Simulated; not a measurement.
# Fe, first-principles data

Fe:
```
CELL_PARAMETERS angstrom
     -1.43009     1.43009     1.43009
      1.43009    -1.43009     1.43009
      1.43009     1.43009    -1.43009
ATOMIC_POSITIONS crystal
  Fe 0.00000 0.00000 0.00000
```
Starting moments (μB, in the order of the atoms Fe): 2.8.

Space group Im-3m (No. 229), bcc (W type); conventional cell a = b = c = 2.8602 Å, α = β = γ = 90.00°.

Method: the unnamed program at the r²SCAN+D4 level (PAW). Geometry: relaxed at this level of theory. Other levels are named where they apply.

**Cell and energy**

- Volume per atom: 11.70 Å³
- Density: 7.93 g/cm³

**Electronic structure**

Electronic character: metallic (no gap)
Density of states at the Fermi level: 0.73 states/eV per atom (mean over ±0.08 eV)

**Magnetism**

Magnetic order: ferromagnetic
Net moment: 2.65 μB per atom

**Mechanics**

Bulk modulus (Birch–Murnaghan fit): 178 GPa
Pressure derivative B′: 3.0
Elastic constants (relaxed ions, GPa): C11 = 221, C12 = 152, C44 = 99.5
Mechanical stability: stable (all eigenvalues of C positive)
Hill bulk and shear moduli: 175 and 65.2 GPa
Young's modulus: 174 GPa
Poisson's ratio: 0.33
Debye temperature from the elastic constants: 422 K

Measured values beside these (the calculation is for a static lattice, so differences also hold thermal and zero-point effects unless the basis says static lattice):

| quantity | measured | r²SCAN+D4 | basis and source |
|---|---|---|---|
| a (Å) | 2.853 | 2.860 | static lattice; 0 K; static lattice: zero-point anharmonic expansion removed; as given in Daniel Mejia-Rodriguez, S. B. Trickey, Physical review. B. (2018), arXiv:1807.09216 |
| B₀ (GPa) | 174 | 178 | static lattice; 0 K; corrected for temperature and zero-point phonon effects; as given in H. Levämäki, M. P. J. Punkkinen, K. Kokko et al., Physical Review B (2014), arXiv:1402.3671 |
| C11 (GPa) | 243 | 221 | 0 K or low temperature; 4 K; as given in Xianwei Sha, R. E. Cohen, Physical Review B (2006), arXiv:cond-mat/0612308 |
| C12 (GPa) | 138 | 152 | 0 K or low temperature; 4 K; as given in Xianwei Sha, R. E. Cohen, Physical Review B (2006), arXiv:cond-mat/0612308 |
| C44 (GPa) | 122 | 99.5 | 0 K or low temperature; 4 K; as given in Xianwei Sha, R. E. Cohen, Physical Review B (2006), arXiv:cond-mat/0612308 |

The r²SCAN+D4 relaxation kept the symmetry of its start. Spin order of the final state: ferromagnetic, chosen from 3 collinear starts compared on coarse meshes (ties went to the first, and starts can fall back to one state), not a proven ground state. Textbook magnetic order: ferromagnetic. Other orbital occupations within this spin state were not tried. For itinerant 3d metals, meta-GGAs of the SCAN family and hybrids are commonly reported to give too large moments. The pairwise dispersion correction was not fitted to metals. As this level gives no gap, shear constants depend on the k-mesh and smearing (Fermi–Dirac, 0.1 eV here).

Potentials: the earlier of the program's two PAW sets. The files were generated under PBE; for other functionals the program regenerates the frozen cores, and for LDA and PBEsol the local potential too.
